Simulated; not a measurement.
**Os, first-principles data**

Os:
```
Os
1.0
    2.73835     0.00000     0.00000
   -1.36917     2.37148     0.00000
    0.00000     0.00000     4.31859
Os
2
Direct
  0.33333   0.66667   0.25000
  0.66667   0.33333   0.75000
```

Space group P6_3/mmc (No. 194), hcp (Mg type); conventional cell a = b = 2.7383 Å, c = 4.3186 Å, α = β = 90.00°, γ = 120.00°.

Method: the unnamed program at the r²SCAN level (PAW). The cell and atoms are relaxed at this level. Other levels are named where they apply.

Cell and energy:

```
Item                  Result
---------------  -----------
Volume per atom     14.02 Å³
Density          22.53 g/cm³
```

Electronic structure:

```
Item                                                                        Result
------------------------------------  --------------------------------------------
Electronic character                                             metallic (no gap)
Density of states at the Fermi level  0.57 states/eV per atom (mean over ±0.08 eV)
Gap with spin–orbit coupling                                       none (metallic)
```

Mechanics:

```
Quantity                                                                                      Value
--------------------------------------------  -----------------------------------------------------
Bulk modulus (Birch–Murnaghan fit)                                                          427 GPa
Pressure derivative B′                                                                          4.7
Elastic constants (relaxed ions, GPa)         C11 = 784, C12 = 237, C13 = 233, C33 = 883, C44 = 274
Mechanical stability                                         stable (all eigenvalues of C positive)
Hill bulk and shear moduli                                                          428 and 280 GPa
Young's modulus                                                                             690 GPa
Poisson's ratio                                                                                0.23
Debye temperature from the elastic constants                                                  483 K
```

Phonons:

```
Item                                            Value
-----------------------------  ----------------------
Highest zone-centre frequency                219 cm⁻¹
Zone-centre stability          no imaginary mode at Γ
```

Measured values beside these (the calculation is for a static lattice, so differences also hold thermal and zero-point effects unless the basis says static lattice):

| quantity | measured | r²SCAN | basis and source |
|---|---|---|---|
| V (Å³/atom) | 13.85 | 14.02 | static lattice; 0 K; as given in K. Lejaeghere, V. Van Speybroeck, G. Van Oost et al., Critical reviews in solid state and materials sciences (2013), arXiv:1204.2733 |
| B₀ (GPa) | 425 | 427 | static lattice; 0 K; zero-point energy and finite temperature contributions removed; as given in Vázquez-Parga, Fernández-Martínez, Viñes, J. Chem. Theory Comput. (2023), doi:10.1021/acs.jctc.3c00612 |
| C11 (GPa) | 763 | 784 | 0 K or low temperature; 0 K; as given in Zhong-Li Liu, Ya-Dong Wei, Xiao-Dong Xu et al., Computational Materials Science (2023), arXiv:2002.00005 |
| C12 (GPa) | 228 | 237 | 0 K or low temperature; 0 K; as given in Zhong-Li Liu, Ya-Dong Wei, Xiao-Dong Xu et al., Computational Materials Science (2023), arXiv:2002.00005 |
| C13 (GPa) | 218 | 233 | 0 K or low temperature; 0 K; as given in Zhong-Li Liu, Ya-Dong Wei, Xiao-Dong Xu et al., Computational Materials Science (2023), arXiv:2002.00005 |
| C33 (GPa) | 843 | 883 | 0 K or low temperature; 0 K; as given in Zhong-Li Liu, Ya-Dong Wei, Xiao-Dong Xu et al., Computational Materials Science (2023), arXiv:2002.00005 |
| C44 (GPa) | 269 | 274 | 0 K or low temperature; 0 K; as given in Zhong-Li Liu, Ya-Dong Wei, Xiao-Dong Xu et al., Computational Materials Science (2023), arXiv:2002.00005 |

The cell was relaxed with r²SCAN under the symmetry of its start. No spin polarisation was allowed. As this level gives no gap, shear constants depend on the k-mesh and smearing (Fermi–Dirac, 0.1 eV here). As this level gives no gap, phonon frequencies hold no LO–TO term and depend on the k-mesh and smearing (Fermi–Dirac, 0.1 eV here). Axis ratios of metals converge slowly with the k-mesh, so a and c are less sure than the volume. Scalar-relativistic: spin–orbit coupling is off unless named, which matters more the heavier the elements.

Potentials: the earlier of the program's two PAW sets. The files were generated under PBE; for other functionals the program regenerates the frozen cores, and for LDA and PBEsol the local potential too.
